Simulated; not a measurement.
# Si2H8O: a barrier at many levels of theory, part 2 of 4

Gaussian basis. Earlier steps stand in the parts before.

## (8) B3LYP-D4/def2-TZVPP

The inputs:

r/in.yaml

```yaml
crystal:
  periodic: [false, false, false]
  atoms:
    - {symbol: Si, position_ang: [-1.095601, -0.418629, -0.706398]}
    - {symbol: Si, position_ang: [0.830811, -1.204602, 0.371068]}
    - {symbol: H, position_ang: [-1.876786, -1.539653, -1.302013]}
    - {symbol: H, position_ang: [-1.996827, 0.291441, 0.242616]}
    - {symbol: H, position_ang: [-0.753232, 0.516880, -1.812987]}
    - {symbol: H, position_ang: [-0.103191, 2.256826, 1.083373]}
    - {symbol: O, position_ang: [0.604176, 1.881660, 0.553039]}
    - {symbol: H, position_ang: [0.810966, -0.849110, 1.813074]}
    - {symbol: H, position_ang: [0.892965, -2.690969, 0.269863]}
    - {symbol: H, position_ang: [2.055735, -0.654826, -0.263936]}
    - {symbol: H, position_ang: [0.630984, 2.411083, -0.247798]}
basis:
  gaussian: {orbitals: def2-TZVPP}
hamiltonian: {xc: {name: B3LYP}, dispersion: d4}
```

ts/in.yaml

```yaml
crystal:
  periodic: [false, false, false]
  atoms:
    - {symbol: Si, position_ang: [-0.984181, 0.238086, -0.738431]}
    - {symbol: Si, position_ang: [0.991457, -1.034426, 0.732514]}
    - {symbol: H, position_ang: [-0.549605, -0.750113, -1.754223]}
    - {symbol: H, position_ang: [-1.896023, -0.270081, 0.312200]}
    - {symbol: H, position_ang: [-1.832069, 1.204181, -1.517466]}
    - {symbol: H, position_ang: [0.641734, 1.021403, 0.376132]}
    - {symbol: O, position_ang: [0.116117, 1.649500, -0.290798]}
    - {symbol: H, position_ang: [1.404453, -0.892342, 2.169550]}
    - {symbol: H, position_ang: [0.131123, -2.258511, 0.697343]}
    - {symbol: H, position_ang: [2.240297, -1.394725, -0.011359]}
    - {symbol: H, position_ang: [-0.263303, 2.487129, 0.024438]}
basis:
  gaussian: {orbitals: def2-TZVPP}
hamiltonian: {xc: {name: B3LYP}, dispersion: d4}
```

p/in.yaml

```yaml
crystal:
  periodic: [false, false, false]
  atoms:
    - {symbol: Si, position_ang: [-1.277333, 0.749242, -1.024217]}
    - {symbol: Si, position_ang: [1.402003, -1.339360, 1.118524]}
    - {symbol: H, position_ang: [-0.357295, -0.333027, -1.445025]}
    - {symbol: H, position_ang: [-2.000889, 0.342593, 0.211452]}
    - {symbol: H, position_ang: [-2.286975, 0.992135, -2.091170]}
    - {symbol: H, position_ang: [0.988579, 0.073503, 1.310850]}
    - {symbol: O, position_ang: [-0.330281, 2.073259, -0.771709]}
    - {symbol: H, position_ang: [2.212219, -1.781095, 2.282764]}
    - {symbol: H, position_ang: [0.195106, -2.197825, 1.007158]}
    - {symbol: H, position_ang: [2.210823, -1.458562, -0.120383]}
    - {symbol: H, position_ang: [-0.755955, 2.879238, -0.478343]}
basis:
  gaussian: {orbitals: def2-TZVPP}
hamiltonian: {xc: {name: B3LYP}, dispersion: d4}
```

The same command starts each run, in its folder.

Launch:

```
> dft run in.yaml --threads 4 --pin off --events-out ev --progress --plain --max-ram 9574MiB
```

Log of r (excerpt; [...] marks lines left out):

```text
Functional definition: B3LYP
  name "B3LYP"
  cite "Stephens, Devlin, Chabalowski & Frisch, J. Phys. Chem. 98, 11623 (1994) doi:10.1021/j100096a001"
  cite "Becke, Phys. Rev. A 38, 3098 (1988) doi:10.1103/PhysRevA.38.3098"
  cite "Lee, Yang & Parr, Phys. Rev. B 37, 785 (1988) doi:10.1103/PhysRevB.37.785"
  cite "Vosko, Wilk & Nusair, Can. J. Phys. 58, 1200 (1980) doi:10.1139/p80-159"
[...]
1205 factors; their error is unknown
[...]
mean field -17935.34379793 eV, -659.1117275613 hartree, gradient 4.2e-5 eV, S^2 0.000000; 0 other end points of the search recorded, 0 dependent functions left out
reference -17935.34409051 eV, -659.1117383135 hartree; 22, 22 occupied and 205, 205 virtual orbitals, 1205 factors
Total energy: -17935.64951677 eV, -659.1229625214 hartree
```

ts printed (excerpt; [...] marks lines left out):

```text
[... 6 set-up lines as earlier in the session ...]
[...]
1205 factors; their error is unknown
[...]
mean field -17933.48533078 eV, -659.0434301533 hartree, gradient 2.2e-5 eV, S^2 0.000000; 0 other end points of the search recorded, 0 dependent functions left out
reference -17933.48561862 eV, -659.0434407313 hartree; 22, 22 occupied and 205, 205 virtual orbitals, 1205 factors
Total energy: -17933.81912216 eV, -659.0556967603 hartree
```

Log of p (excerpt; [...] marks lines left out):

```text
[... 6 set-up lines as earlier in the session ...]
[...]
1205 factors; their error is unknown
[...]
mean field -17936.18222514 eV, -659.1425391930 hartree, gradient 4.3e-5 eV, S^2 0.000000; 0 other end points of the search recorded, 0 dependent functions left out
reference -17936.18252779 eV, -659.1425503150 hartree; 22, 22 occupied and 205, 205 virtual orbitals, 1205 factors
Total energy: -17936.43915596 eV, -659.1519812265 hartree
```

Times: 1.9 s (r), 2.2 s (ts), 1.8 s (p) on 4 threads of Arm Neoverse V1, shared host.

Barrier 176.6 kJ/mol; end less start -76.2 kJ/mol.

## (9) r2SCAN0-D4/def2-TZVPP

Each input of step 8 (r, ts, p) changes in the same lines:

```diff
-hamiltonian: {xc: {name: B3LYP}, dispersion: d4}
+hamiltonian: {xc: {name: r2SCAN0}, dispersion: d4}
```

One command serves all of them, each in its own folder.

Launch:

```
> dft run in.yaml --threads 4 --pin off --events-out ev --progress --plain --max-ram 9574MiB
```

Output in r (excerpt; [...] marks lines left out):

```text
Functional definition: r2SCAN0
  name "r2SCAN0"
  cite "Bursch, Neugebauer, Ehlert & Grimme, J. Chem. Phys. 156, 134105 (2022) doi:10.1063/5.0086040"
[... 3 set-up lines as earlier in the session ...]
[...]
1205 factors; their error is unknown
[...]
mean field -17930.72751588 eV, -658.9420823251 hartree, gradient 2.5e-5 eV, S^2 0.000000; 0 other end points of the search recorded, 0 dependent functions left out
reference -17930.72752746 eV, -658.9420827504 hartree; 22, 22 occupied and 205, 205 virtual orbitals, 1205 factors
Total energy: -17930.78355312 eV, -658.9441416554 hartree
```

ts printed (excerpt; [...] marks lines left out):

```text
[... 6 set-up lines as earlier in the session ...]
[...]
1205 factors; their error is unknown
[...]
mean field -17928.91253223 eV, -658.8753829059 hartree, gradient 2.8e-5 eV, S^2 0.000000; 0 other end points of the search recorded, 0 dependent functions left out
reference -17928.91254383 eV, -658.8753833323 hartree; 22, 22 occupied and 205, 205 virtual orbitals, 1205 factors
Total energy: -17928.97206624 eV, -658.8775707407 hartree
```

p printed (excerpt; [...] marks lines left out):

```text
[... 6 set-up lines as earlier in the session ...]
[...]
1205 factors; their error is unknown
[...]
mean field -17931.47332389 eV, -658.9694902637 hartree, gradient 3.2e-5 eV, S^2 0.000000; 0 other end points of the search recorded, 0 dependent functions left out
reference -17931.47333597 eV, -658.9694907079 hartree; 22, 22 occupied and 205, 205 virtual orbitals, 1205 factors
Total energy: -17931.52394849 eV, -658.9713506836 hartree
```

Wall times: 3.3 s (r), 4.1 s (ts), 3.2 s (p) on 4 threads of Arm Neoverse V1, shared host.

At this level: barrier 174.8 kJ/mol, step energy -71.4 kJ/mol.

## (10) BHLYP-D4/def2-TZVPP

Each input of step 9 (r, ts, p) changes in the same lines:

```diff
-hamiltonian: {xc: {name: r2SCAN0}, dispersion: d4}
+hamiltonian: {xc: {name: BHLYP}, dispersion: d4}
```

The same command starts each run, in its folder.

Launch:

```
> dft run in.yaml --threads 4 --pin off --events-out ev --progress --plain --max-ram 9574MiB
```

r printed (excerpt; [...] marks lines left out):

```text
Functional definition: BHLYP
  name "BHLYP"
  cite "Becke, J. Chem. Phys. 98, 1372 (1993) doi:10.1063/1.464304"
[... 2 set-up lines as earlier in the session ...]
[...]
1269 factors; their error is unknown
[...]
mean field -17932.72622506 eV, -659.0155335325 hartree, gradient 4.7e-5 eV, S^2 0.000000; 0 other end points of the search recorded, 0 dependent functions left out
reference -17932.72642197 eV, -659.0155407687 hartree; 22, 22 occupied and 205, 205 virtual orbitals, 1269 factors
Total energy: -17932.96903449 eV, -659.0244566146 hartree
```

Output in ts (excerpt; [...] marks lines left out):

```text
[... 5 set-up lines as earlier in the session ...]
[...]
1269 factors; their error is unknown
[...]
mean field -17930.68264740 eV, -658.9404334387 hartree, gradient 4.2e-5 eV, S^2 0.000000; 0 other end points of the search recorded, 0 dependent functions left out
reference -17930.68284221 eV, -658.9404405978 hartree; 22, 22 occupied and 205, 205 virtual orbitals, 1269 factors
Total energy: -17930.94422805 eV, -658.9500463502 hartree
```

p printed (excerpt; [...] marks lines left out):

```text
[... 5 set-up lines as earlier in the session ...]
[...]
1269 factors; their error is unknown
[...]
mean field -17933.64342466 eV, -659.0492399963 hartree, gradient 4.8e-5 eV, S^2 0.000000; 0 other end points of the search recorded, 0 dependent functions left out
reference -17933.64362879 eV, -659.0492474979 hartree; 22, 22 occupied and 205, 205 virtual orbitals, 1269 factors
Total energy: -17933.83820806 eV, -659.0563981539 hartree
```

Wall times: 1.9 s (r), 2.3 s (ts), 1.8 s (p) on 4 threads of Arm Neoverse V1, shared host.

This gives 195.4 kJ/mol for the barrier and -83.9 kJ/mol for the step.

## (11) CAM-B3LYP-D4/def2-TZVPP

Each input of step 10 (r, ts, p) changes in the same lines:

```diff
-hamiltonian: {xc: {name: BHLYP}, dispersion: d4}
+hamiltonian: {xc: {name: CAM-B3LYP}, dispersion: d4}
```

The same command starts each run, in its folder.

Launch:

```
> dft run in.yaml --threads 4 --pin off --events-out ev --progress --plain --max-ram 9574MiB
```

Output in r (excerpt; [...] marks lines left out):

```text
Functional definition: CAM-B3LYP
  name "CAM-B3LYP"
  cite "Yanai, Tew & Handy, Chem. Phys. Lett. 393, 51 (2004) doi:10.1016/j.cplett.2004.06.011"
  cite "Iikura, Tsuneda, Yanai & Hirao, J. Chem. Phys. 115, 3540 (2001) doi:10.1063/1.1383587"
[... 2 set-up lines as earlier in the session ...]
[...]
  # Exact exchange under (alpha + beta erf(omega r))/r, Becke's under what is left of 1/r.
[...]
1205 factors; their error is unknown
324 factors; integrals over basis functions are off by at most 1.6e-5 eV
[...]
mean field -17933.40909935 eV, -659.0406286998 hartree, gradient 3.1e-5 eV, S^2 0.000000; 0 other end points of the search recorded, 0 dependent functions left out
reference -17933.40924188 eV, -659.0406339377 hartree; 22, 22 occupied and 205, 205 virtual orbitals, 1205 factors
Total energy: -17933.57517091 eV, -659.0467317171 hartree
```

ts printed (excerpt; [...] marks lines left out):

```text
[... 6 set-up lines as earlier in the session ...]
[...]
  # Exact exchange under (alpha + beta erf(omega r))/r, Becke's under what is left of 1/r.
[...]
1205 factors; their error is unknown
324 factors; integrals over basis functions are off by at most 1.5e-5 eV
[...]
mean field -17931.51286899 eV, -658.9709435196 hartree, gradient 2.9e-5 eV, S^2 0.000000; 0 other end points of the search recorded, 0 dependent functions left out
reference -17931.51300949 eV, -658.9709486827 hartree; 22, 22 occupied and 205, 205 virtual orbitals, 1205 factors
Total energy: -17931.69081589 eV, -658.9774829474 hartree
```

Log of p (excerpt; [...] marks lines left out):

```text
[... 6 set-up lines as earlier in the session ...]
[...]
  # Exact exchange under (alpha + beta erf(omega r))/r, Becke's under what is left of 1/r.
[...]
1205 factors; their error is unknown
324 factors; integrals over basis functions are off by at most 1.7e-5 eV
[...]
mean field -17934.28621573 eV, -659.0728621323 hartree, gradient 2.9e-5 eV, S^2 0.000000; 0 other end points of the search recorded, 0 dependent functions left out
reference -17934.28636290 eV, -659.0728675406 hartree; 22, 22 occupied and 205, 205 virtual orbitals, 1205 factors
Total energy: -17934.42802157 eV, -659.0780734008 hartree
```

They took 2.3 s (r), 2.9 s (ts), 2.1 s (p) on 4 threads of Arm Neoverse V1, shared host.

This gives 181.8 kJ/mol for the barrier and -82.3 kJ/mol for the step.

## (12) wB97X-V/def2-TZVPP

The same edit goes into each in.yaml of step 11 (r, ts, p):

```diff
-hamiltonian: {xc: {name: CAM-B3LYP}, dispersion: d4}
+hamiltonian: {xc: {name: wB97X-V}}
```

Each run has its own folder and the same command.

Launch:

```
> dft run in.yaml --threads 4 --pin off --events-out ev --progress --plain --max-ram 9574MiB
```

r printed (excerpt; [...] marks lines left out):

```text
Functional definition: wB97X-V
  name "wB97X-V"
  cite "Mardirossian & Head-Gordon, Phys. Chem. Chem. Phys. 16, 9904 (2014) doi:10.1039/C3CP54374A"
[... 2 set-up lines as earlier in the session ...]
[...]
      + integral(e_c_pw_opposite_spin*poly(b97_u_opposite, cos0, cos1)) + vv10(b, c)
1205 factors; their error is unknown
299 factors; integrals over basis functions are off by at most 1.2e-5 eV
[...]
mean field -17930.66148876 eV, -658.9396558731 hartree, gradient 1.9e-5 eV, S^2 0.000000; 0 other end points of the search recorded, 0 dependent functions left out
reference -17930.66148641 eV, -658.9396557865 hartree; 22, 22 occupied and 205, 205 virtual orbitals, 1205 factors
Total energy: -17930.66148641 eV, -658.9396557865 hartree
```

Output in ts (excerpt; [...] marks lines left out):

```text
[... 5 set-up lines as earlier in the session ...]
[...]
      + integral(e_c_pw_opposite_spin*poly(b97_u_opposite, cos0, cos1)) + vv10(b, c)
1205 factors; their error is unknown
299 factors; integrals over basis functions are off by at most 1.3e-5 eV
[...]
mean field -17928.72588338 eV, -658.8685236873 hartree, gradient 1.7e-5 eV, S^2 0.000000; 0 other end points of the search recorded, 0 dependent functions left out
reference -17928.72588101 eV, -658.8685236003 hartree; 22, 22 occupied and 205, 205 virtual orbitals, 1205 factors
Total energy: -17928.72588101 eV, -658.8685236003 hartree
```

Output in p (excerpt; [...] marks lines left out):

```text
[... 5 set-up lines as earlier in the session ...]
[...]
      + integral(e_c_pw_opposite_spin*poly(b97_u_opposite, cos0, cos1)) + vv10(b, c)
1205 factors; their error is unknown
299 factors; integrals over basis functions are off by at most 1.4e-5 eV
[...]
mean field -17931.42607856 eV, -658.9677540299 hartree, gradient 7.1e-5 eV, S^2 0.000000; 0 other end points of the search recorded, 0 dependent functions left out
reference -17931.42607607 eV, -658.9677539385 hartree; 22, 22 occupied and 205, 205 virtual orbitals, 1205 factors
Total energy: -17931.42607607 eV, -658.9677539385 hartree
```

Wall times: 5.5 s (r), 6.5 s (ts), 4.9 s (p) on 4 threads of Arm Neoverse V1, shared host.

Barrier 186.8 kJ/mol; end less start -73.8 kJ/mol.

## (13) wB97M-V/def2-TZVPP

The same edit goes into each in.yaml of step 12 (r, ts, p):

```diff
-hamiltonian: {xc: {name: wB97X-V}}
+hamiltonian: {xc: {name: wB97M-V}}
```

The same command starts each run, in its folder.

Launch:

```
> dft run in.yaml --threads 4 --pin off --events-out ev --progress --plain --max-ram 9574MiB
```

Log of r (excerpt; [...] marks lines left out):

```text
Functional definition: wB97M-V
  name "wB97M-V"
  cite "Mardirossian & Head-Gordon, J. Chem. Phys. 144, 214110 (2016) doi:10.1063/1.4952647"
[... 2 set-up lines as earlier in the session ...]
  # Of w^i u^j: cxij and so on, Table III.
[...]
  gx(w, u) = 1 - cx + cx01*u + cx10*w
[...]
      + integral(e_c_pw_mod_opposite_spin*gos(b97_w_opposite, b97_u_opposite)) + vv10(b, c)
1205 factors; their error is unknown
299 factors; integrals over basis functions are off by at most 1.2e-5 eV
[...]
mean field -17931.25083012 eV, -658.9613137687 hartree, gradient 8.9e-5 eV, S^2 0.000000; 0 other end points of the search recorded, 0 dependent functions left out
reference -17931.25088742 eV, -658.9613158744 hartree; 22, 22 occupied and 205, 205 virtual orbitals, 1205 factors
Total energy: -17931.25088742 eV, -658.9613158744 hartree
```

Output in ts (excerpt; [...] marks lines left out):

```text
[... 5 set-up lines as earlier in the session ...]
  # Of w^i u^j: cxij and so on, Table III.
[...]
  gx(w, u) = 1 - cx + cx01*u + cx10*w
[...]
      + integral(e_c_pw_mod_opposite_spin*gos(b97_w_opposite, b97_u_opposite)) + vv10(b, c)
1205 factors; their error is unknown
299 factors; integrals over basis functions are off by at most 1.3e-5 eV
[...]
mean field -17929.43617998 eV, -658.8946266061 hartree, gradient 3.9e-5 eV, S^2 0.000000; 0 other end points of the search recorded, 0 dependent functions left out
reference -17929.43623745 eV, -658.8946287178 hartree; 22, 22 occupied and 205, 205 virtual orbitals, 1205 factors
Total energy: -17929.43623745 eV, -658.8946287178 hartree
```

Log of p (excerpt; [...] marks lines left out):

```text
[... 5 set-up lines as earlier in the session ...]
  # Of w^i u^j: cxij and so on, Table III.
[...]
  gx(w, u) = 1 - cx + cx01*u + cx10*w
[...]
      + integral(e_c_pw_mod_opposite_spin*gos(b97_w_opposite, b97_u_opposite)) + vv10(b, c)
1205 factors; their error is unknown
299 factors; integrals over basis functions are off by at most 1.4e-5 eV
[...]
mean field -17932.04612843 eV, -658.9905404425 hartree, gradient 5.7e-5 eV, S^2 0.000000; 0 other end points of the search recorded, 0 dependent functions left out
reference -17932.04618898 eV, -658.9905426675 hartree; 22, 22 occupied and 205, 205 virtual orbitals, 1205 factors
Total energy: -17932.04618898 eV, -658.9905426675 hartree
```

Times: 6.5 s (r), 7.5 s (ts), 5.5 s (p) on 4 threads of Arm Neoverse V1, shared host.

This gives 175.1 kJ/mol for the barrier and -76.7 kJ/mol for the step.

## (14) B2PLYP/def2-TZVPP

Each input of step 13 (r, ts, p) changes in the same lines:

```diff
-hamiltonian: {xc: {name: wB97M-V}}
+hamiltonian: {xc: {name: B2PLYP}}
```

The same command starts each run, in its folder.

Launch:

```
> dft run in.yaml --threads 4 --pin off --events-out ev --progress --plain --max-ram 9574MiB
```

Output in r (excerpt; [...] marks lines left out):

```text
Functional definition: B2PLYP
  name "B2PLYP"
  cite "Grimme, J. Chem. Phys. 124, 034108 (2006) doi:10.1063/1.2148954"
[... 2 set-up lines as earlier in the session ...]
[...]
1294 factors; integrals over basis functions are off by at most 1.0e-3 eV
[...]
mean field -17920.92764011 eV, -658.5819435331 hartree, gradient 6.1e-6 eV, S^2 0.000000; 0 other end points of the search recorded, 0 dependent functions left out
11 core orbitals not correlated: weight in the atoms' cores, before any rotation towards them, 1.000 or more for the frozen orbitals, at most 0.000 for the correlated occupied ones
reference -17920.92782410 eV, -658.5819502943 hartree; 11, 11 occupied and 205, 205 virtual orbitals, 1294 factors
second order -17.49017065 eV of doubles, -0.00000000 eV of singles
Total energy: -17925.65017017 eV, -658.7554933116 hartree
```

Log of ts (excerpt; [...] marks lines left out):

```text
[... 5 set-up lines as earlier in the session ...]
[...]
1291 factors; integrals over basis functions are off by at most 1.0e-3 eV
[...]
mean field -17918.80828017 eV, -658.5040584917 hartree, gradient 3.4e-6 eV, S^2 0.000000; 0 other end points of the search recorded, 0 dependent functions left out
11 core orbitals not correlated: weight in the atoms' cores, before any rotation towards them, 1.000 or more for the frozen orbitals, at most 0.000 for the correlated occupied ones
reference -17918.80846226 eV, -658.5040651836 hartree; 11, 11 occupied and 205, 205 virtual orbitals, 1291 factors
second order -18.31878091 eV of doubles, -0.00000000 eV of singles
Total energy: -17923.75453311 eV, -658.6858299346 hartree
```

Log of p (excerpt; [...] marks lines left out):

```text
[... 5 set-up lines as earlier in the session ...]
[...]
1284 factors; integrals over basis functions are off by at most 9.0e-4 eV
[...]
mean field -17921.86281887 eV, -658.6163107185 hartree, gradient 5.6e-6 eV, S^2 0.000000; 0 other end points of the search recorded, 0 dependent functions left out
11 core orbitals not correlated: weight in the atoms' cores, before any rotation towards them, 1.000 or more for the frozen orbitals, at most 0.000 for the correlated occupied ones
reference -17921.86300947 eV, -658.6163177231 hartree; 11, 11 occupied and 205, 205 virtual orbitals, 1284 factors
second order -17.19852797 eV of doubles, -0.00000000 eV of singles
Total energy: -17926.50661203 eV, -658.7869669694 hartree
```

They took 4.1 s (r), 4.7 s (ts), 4.2 s (p) on 4 threads of Arm Neoverse V1, shared host.

This gives 182.9 kJ/mol for the barrier and -82.6 kJ/mol for the step.

## (15) PBE-QIDH/def2-TZVPP

Each input of step 14 (r, ts, p) changes in the same lines:

```diff
-hamiltonian: {xc: {name: B2PLYP}}
+hamiltonian: {xc: {name: PBE-QIDH}}
```

The same command starts each run, in its folder.

Launch:

```
> dft run in.yaml --threads 4 --pin off --events-out ev --progress --plain --max-ram 9574MiB
```

r printed (excerpt; [...] marks lines left out):

```text
Functional definition: PBE-QIDH
  name "PBE-QIDH"
  cite "Brémond, Sancho-García, Pérez-Jiménez & Adamo, J. Chem. Phys. 141, 031101 (2014) doi:10.1063/1.4890314"
[... 1 set-up line as earlier in the session ...]
[...]
1294 factors; integrals over basis functions are off by at most 1.0e-3 eV
[...]
mean field -17914.48854809 eV, -658.3453112657 hartree, gradient 7.6e-6 eV, S^2 0.000000; 0 other end points of the search recorded, 0 dependent functions left out
11 core orbitals not correlated: weight in the atoms' cores, before any rotation towards them, 1.000 or more for the frozen orbitals, at most 0.000 for the correlated occupied ones
reference -17914.48856229 eV, -658.3453117876 hartree; 11, 11 occupied and 205, 205 virtual orbitals, 1294 factors
second order -16.27370215 eV of doubles, -0.00000000 eV of singles
Total energy: -17919.91312967 eV, -658.5446609620 hartree
```

Log of ts (excerpt; [...] marks lines left out):

```text
[... 4 set-up lines as earlier in the session ...]
[...]
1291 factors; integrals over basis functions are off by at most 1.0e-3 eV
[...]
mean field -17912.37432096 eV, -658.2676148519 hartree, gradient 2.9e-6 eV, S^2 0.000000; 0 other end points of the search recorded, 0 dependent functions left out
11 core orbitals not correlated: weight in the atoms' cores, before any rotation towards them, 1.000 or more for the frozen orbitals, at most 0.000 for the correlated occupied ones
reference -17912.37433517 eV, -658.2676153742 hartree; 11, 11 occupied and 205, 205 virtual orbitals, 1291 factors
second order -17.00557391 eV of doubles, -0.00000000 eV of singles
Total energy: -17918.04285981 eV, -658.4759298123 hartree
```

Output in p (excerpt; [...] marks lines left out):

```text
[... 4 set-up lines as earlier in the session ...]
[...]
1284 factors; integrals over basis functions are off by at most 9.0e-4 eV
[...]
mean field -17915.32109398 eV, -658.3759067629 hartree, gradient 5.2e-6 eV, S^2 0.000000; 0 other end points of the search recorded, 0 dependent functions left out
11 core orbitals not correlated: weight in the atoms' cores, before any rotation towards them, 1.000 or more for the frozen orbitals, at most 0.000 for the correlated occupied ones
reference -17915.32110896 eV, -658.3759073134 hartree; 11, 11 occupied and 205, 205 virtual orbitals, 1284 factors
second order -16.00606194 eV of doubles, -0.00000000 eV of singles
Total energy: -17920.65646294 eV, -658.5719779558 hartree
```

They took 4.1 s (r), 4.8 s (ts), 3.7 s (p) on 4 threads of Arm Neoverse V1, shared host.

Barrier 180.5 kJ/mol; end less start -71.7 kJ/mol.

(Continued in part 3 of 4.)
